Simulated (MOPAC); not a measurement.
**C3H5NO (acrylamide): MNDO**

What is the adiabatic ionisation energy of C3H5NO (acrylamide) at MNDO? 

Program for the calculation: MOPAC 23.2.5.

4 further runs of the same task are left out: 4 set aside as unsound or not needed.

**Measured values to compare with.**

From CRC Handbook of Chemistry and Physics, for the gas at 298.15 K: heat of formation -31.1 kcal/mol.

How close the calculation comes is told below.

## (1) The structure to begin with

C3H5NO: 10 atoms, total charge 0, spin state singlet. SMILES: `C=CC(N)=O`. All atoms were displaced at random from a relaxed shape. The run starts from this shape.

Bond lengths: C1–C2 1.354 Å, C2–C3 1.487 Å, C3–N4 1.366 Å, C3–O5 1.201 Å, C1–H6 1.075 Å, C1–H7 1.085 Å, C2–H8 1.071 Å, N4–H9 0.978 Å, N4–H10 1.005 Å. Some angles: C1–C2–C3 118.9°, C2–C3–N4 113.0°, C2–C3–O5 124.8°, N4–C3–O5 122.1°, C1–C2–H8 120.9°, C3–C2–H8 120.2°, C2–C1–H6 119.9°, C2–C1–H7 120.0°, C3–N4–H9 118.3°, C3–N4–H10 122.3°.

## (2) A geometry optimisation at MNDO

The input, input.mop:

```
MNDO CYCLES=300 DISP PRECISE GNORM=0.01 MULLIK AUX(PRECISION=6) THREADS=1
MNDO optimise

C     -0.563285    -0.317031     1.693729
C      0.239532     0.040879     0.663882
C     -0.287624    -0.052424    -0.723053
N      0.627150     0.314794    -1.668613
O     -1.389535    -0.431703    -1.013895
H     -0.207197    -0.236326     2.704905
H     -1.576659    -0.652376     1.499928
H      1.237725     0.386448     0.839064
H      0.360664     0.279769    -2.608817
H      1.549835     0.632526    -1.427765
```

Launch:

```sh
$ mopac input.mop
```

input.out:

```text
MOPAC v23.2.5
MNDO CALCULATION RESULTS

 *  MNDO       - The MNDO Hamiltonian to be used
 *  PRECISE    - TIGHTER CRITERIA TO BE USED
 *  THREADS=1  - MULTI-THREADING NOT USED
 *  CYCLES=    - DO A MAXIMUM OF 300 STEPS
 *  GNORM      - EXIT WHEN GRADIENT NORM DROPS BELOW 0.010
 *  AUX        - OUTPUT AUXILIARY INFORMATION
 *  DISP       - PRINT DISPERSION AND HYDROGEN BOND ENERGIES
 *  MULLIK     - THE MULLIKEN ANALYSIS TO BE PERFORMED
MNDO CYCLES=300 DISP PRECISE GNORM=0.01 MULLIK AUX(PRECISION=6) THREADS=1
 MNDO optimise

   ATOM   CHEMICAL          X               Y               Z
  NUMBER   SYMBOL      (ANGSTROMS)     (ANGSTROMS)     (ANGSTROMS)

     1       C         -0.56328500  *  -0.31703100  *   1.69372900  *
     2       C          0.23953200  *   0.04087900  *   0.66388200  *
     3       C         -0.28762400  *  -0.05242400  *  -0.72305300  *
     4       N          0.62715000  *   0.31479400  *  -1.66861300  *
     5       O         -1.38953500  *  -0.43170300  *  -1.01389500  *
     6       H         -0.20719700  *  -0.23632600  *   2.70490500  *
     7       H         -1.57665900  *  -0.65237600  *   1.49992800  *
     8       H          1.23772500  *   0.38644800  *   0.83906400  *
     9       H          0.36066400  *   0.27976900  *  -2.60881700  *
    10       H          1.54983500  *   0.63252600  *  -1.42776500  *

          CARTESIAN COORDINATES

    NO.       ATOM           X           Y           Z

     1         C         -0.5633     -0.3170      1.6937
     2         C          0.2395      0.0409      0.6639
     3         C         -0.2876     -0.0524     -0.7231
     4         N          0.6272      0.3148     -1.6686
     5         O         -1.3895     -0.4317     -1.0139
     6         H         -0.2072     -0.2363      2.7049
     7         H         -1.5767     -0.6524      1.4999
     8         H          1.2377      0.3864      0.8391
     9         H          0.3607      0.2798     -2.6088
    10         H          1.5498      0.6325     -1.4278

           Empirical Formula: C3 H5 N O  =    10 atoms

      MOLECULAR POINT GROUP   :   Cs

      RHF CALCULATION, NO. OF DOUBLY OCCUPIED LEVELS = 14

          Geometry optimization using EF

          DIAGONAL MATRIX USED AS START HESSIAN

 CYCLE:     1 TIME:   0.008 TIME LEFT:  2.00D  GRAD.:   147.223 HEAT: -16.11653
 CYCLE:     2 TIME:   0.000 TIME LEFT:  2.00D  GRAD.:    83.956 HEAT: -18.20062
 CYCLE:     3 TIME:   0.008 TIME LEFT:  2.00D  GRAD.:    45.853 HEAT: -19.78019
 CYCLE:     4 TIME:   0.000 TIME LEFT:  2.00D  GRAD.:    91.412 HEAT: -19.80000
 CYCLE:     5 TIME:   0.000 TIME LEFT:  2.00D  GRAD.:    92.416 HEAT: -19.99615
 CYCLE:     6 TIME:   0.000 TIME LEFT:  2.00D  GRAD.:    94.591 HEAT: -20.10582
 CYCLE:     7 TIME:   0.008 TIME LEFT:  2.00D  GRAD.:    32.401 HEAT: -21.70827
 CYCLE:     8 TIME:   0.008 TIME LEFT:  2.00D  GRAD.:    37.019 HEAT: -21.75395
 CYCLE:     9 TIME:   0.000 TIME LEFT:  2.00D  GRAD.:    20.126 HEAT: -21.99362
 CYCLE:    10 TIME:   0.000 TIME LEFT:  2.00D  GRAD.:    24.999 HEAT: -22.01440
[... 100 lines of further cycles ...]
 CYCLE:   111 TIME:   0.000 TIME LEFT:  2.00D  GRAD.:     0.046 HEAT: -23.28054
 CYCLE:   112 TIME:   0.008 TIME LEFT:  2.00D  GRAD.:     0.131 HEAT: -23.28052
 CYCLE:   113 TIME:   0.000 TIME LEFT:  2.00D  GRAD.:     0.021 HEAT: -23.28055
 CYCLE:   114 TIME:   0.000 TIME LEFT:  2.00D  GRAD.:     0.017 HEAT: -23.28055
 CYCLE:   115 TIME:   0.000 TIME LEFT:  2.00D  GRAD.:     0.304 HEAT: -23.28033
 CYCLE:   116 TIME:   0.008 TIME LEFT:  2.00D  GRAD.:     0.021 HEAT: -23.28055
 CYCLE:   117 TIME:   0.000 TIME LEFT:  2.00D  GRAD.:     0.021 HEAT: -23.28055
 CYCLE:   118 TIME:   0.000 TIME LEFT:  2.00D  GRAD.:     0.022 HEAT: -23.28055
 CYCLE:   119 TIME:   0.000 TIME LEFT:  2.00D  GRAD.:     0.019 HEAT: -23.28055
 CYCLE:   120 TIME:   0.008 TIME LEFT:  2.00D  GRAD.:     0.009 HEAT: -23.28055

     GRADIENT =  0.00938 IS LESS THAN CUTOFF =  0.01000

 -------------------------------------------------------------------------------
 MNDO CYCLES=300 DISP PRECISE GNORM=0.01 MULLIK AUX(PRECISION=6) THREADS=1
 MNDO optimise

     GEOMETRY OPTIMISED USING EIGENVECTOR FOLLOWING (EF).
     SCF FIELD WAS ACHIEVED

                              MNDO CALCULATION

          FINAL HEAT OF FORMATION =        -23.28055 KCAL/MOL =     -97.40582 KJ/MOL

          TOTAL ENERGY            =     -22679.80481 KCAL/MOL = ELECTRONIC ENERGY + CORE-CORE REPULSION
          ENERGY OF ATOMS         =      22656.50465 KCAL/MOL
                              SUM =        -23.30016 KCAL/MOL
          DISPERSION ENERGY       =          0.00000 KCAL/MOL
          MM CORR. FOR -CO-NH-    =          0.01961 KCAL/MOL
                              SUM =        -23.28055 KCAL/MOL = FINAL HEAT OF FORMATION

          TOTAL ENERGY            =       -983.48942 EV
          ELECTRONIC ENERGY       =      -3029.34485 EV
          CORE-CORE REPULSION     =       2045.85543 EV
          COSMO AREA              =        111.07 SQUARE ANGSTROMS
          COSMO VOLUME            =         94.29 CUBIC ANGSTROMS

          GRADIENT NORM           =          0.00938          =       0.00297 PER ATOM
          IONIZATION POTENTIAL    =         10.568690 EV
          HOMO LUMO ENERGIES (EV) =        -10.569  0.578
          NO. OF FILLED LEVELS    =         14
          MOLECULAR WEIGHT        =         71.0786         POINT GROUP:  C1

          MOLECULAR DIMENSIONS (Angstroms)

            Atom       Atom       Distance
            H     9    H     6     5.29381
            H    10    O     5     3.14842
            H     7    H     8     3.02622

          SCF CALCULATIONS        =        139

          WALL-CLOCK TIME         =      0.312 SECONDS
          COMPUTATION TIME        =      0.307 SECONDS

   ATOM   CHEMICAL          X               Y               Z
  NUMBER   SYMBOL      (ANGSTROMS)     (ANGSTROMS)     (ANGSTROMS)

     1       C         -0.44164285  *   0.12435431  *   1.72079740  *
     2       C          0.15245387  *  -0.43900005  *   0.66047524  *
     3       C         -0.26936176  *  -0.25991183  *  -0.76390679  *
     4       N          0.42842900  *   0.69707807  *  -1.49667078  *
     5       O         -1.16671810  *  -0.89885956  *  -1.31359662  *
     6       H         -0.10272855  *  -0.05978621  *   2.74008319  *
     7       H         -1.29501273  *   0.79839627  *   1.66015641  *
     8       H          1.00245255  *  -1.11685166  *   0.78798177  *
     9       H          0.24812331  *   0.86171346  *  -2.46109018  *
    10       H          1.18222516  *   1.21187080  *  -1.10736675  *

                             CARTESIAN COORDINATES

   1    C       -0.441642845     0.124354307     1.720797402
   2    C        0.152453868    -0.439000054     0.660475238
   3    C       -0.269361764    -0.259911826    -0.763906790
   4    N        0.428428995     0.697078066    -1.496670784
   5    O       -1.166718096    -0.898859562    -1.313596622
   6    H       -0.102728554    -0.059786214     2.740083191
   7    H       -1.295012733     0.798396268     1.660156413
   8    H        1.002452553    -1.116851662     0.787981773
   9    H        0.248123307     0.861713464    -2.461090175
  10    H        1.182225162     1.211870798    -1.107366750

           Empirical Formula: C3 H5 N O  =    10 atoms

      MOLECULAR POINT GROUP   :   C1

                  EIGENVALUES
 -43.08842 -36.15673 -33.75493 -25.13018 -20.75269 -18.40718 -17.31537 -16.07822
 -15.28289 -14.04514 -13.43922 -10.97487 -10.66244 -10.56869   0.57827   1.46328
   2.68056   3.42645   4.21841   4.77737   4.95892   5.84861   5.92451   6.52453
   7.94697

              NET ATOMIC CHARGES AND DIPOLE CONTRIBUTIONS

  ATOM NO.   TYPE          CHARGE      No. of ELECS.   s-Pop       p-Pop
    1          C          -0.005530        4.0055     1.23036     2.77517
    2          C          -0.141785        4.1418     1.21540     2.92638
    3          C           0.391666        3.6083     1.19202     2.41632
    4          N          -0.418990        5.4190     1.45965     3.95934
    5          O          -0.364453        6.3645     1.88891     4.47554
    6          H           0.045922        0.9541     0.95408
    7          H           0.050934        0.9491     0.94907
    8          H           0.073536        0.9265     0.92646
    9          H           0.188700        0.8113     0.81130
   10          H           0.179999        0.8200     0.82000
 DIPOLE           X         Y         Z       TOTAL
 POINT-CHG.     1.843     1.594     1.480     2.851
 HYBRID         0.627     0.420    -0.039     0.756
 SUM            2.470     2.013     1.441     3.497

          ATOMIC ORBITAL ELECTRON POPULATIONS

     Atom    s        px        py        pz
    1  C   1.23036   0.92675   0.93107   0.91736
    2  C   1.21540   0.99708   1.02010   0.90920
    3  C   1.19202   0.79627   0.76924   0.85080
    4  N   1.45965   1.38847   1.44607   1.12479
    5  O   1.88891   1.30288   1.46275   1.70991
    6  H   0.95408
    7  H   0.94907
    8  H   0.92646
    9  H   0.81130
   10  H   0.82000

           MULLIKEN POPULATION ANALYSIS

        MULLIKEN POPULATIONS AND CHARGES

      NO.  ATOM   POPULATION      CHARGE
        1    C     4.068691     -0.068691
        2    C     4.189535     -0.189535
        3    C     3.531913      0.468087
        4    N     5.573021     -0.573021
        5    O     6.402913     -0.402913
        6    H     0.918633      0.081367
        7    H     0.912731      0.087269
        8    H     0.886363      0.113637
        9    H     0.753227      0.246773
       10    H     0.762973      0.237027

 *                    *
 * JOB ENDED NORMALLY *
 *                    *

 TOTAL JOB TIME:             0.31 SECONDS

 == MOPAC DONE ==
```

It took 0.34 s on 1 thread of Arm Neoverse N1, shared host.

The path in brief:

```csv
step,energy from the first frame kept (eV),largest force (eV/Å)
0,0.0000,4.0624
5,-0.1730,2.7659
10,-0.2620,0.2568
15,-0.2697,0.2859
20,-0.2720,0.0210
25,-0.2720,0.0052
30,-0.2721,0.0008
35,-0.2721,0.0003
40,-0.2721,0.0003
45,-0.2721,0.0004
50,-0.2718,0.0874
55,-0.2721,0.0041
60,-0.2722,0.0337
65,-0.2733,0.0678
70,-0.2785,0.1328
75,-0.2842,0.2021
80,-0.2934,0.0415
85,-0.3009,0.1371
90,-0.3080,0.0497
95,-0.3101,0.0454
100,-0.3104,0.0412
105,-0.3106,0.0111
110,-0.3107,0.0009
115,-0.3107,0.0005
119,-0.3107,0.0002
```

After the run. Bond lengths: C1–C2 1.340 Å, C2–C3 1.496 Å, C3–N4 1.393 Å, C3–O5 1.231 Å, C1–H6 1.090 Å, C1–H7 1.089 Å, C2–H8 1.095 Å, N4–H9 0.995 Å, N4–H10 0.992 Å. Some angles: C1–C2–C3 125.3°, C2–C3–N4 116.2°, C2–C3–O5 124.6°, N4–C3–O5 119.1°, C1–C2–H8 120.8°, C3–C2–H8 113.8°, C2–C1–H6 122.1°, C2–C1–H7 124.3°, C3–N4–H9 122.2°, C3–N4–H10 122.0°.

(Continued in part 2 of 2.)
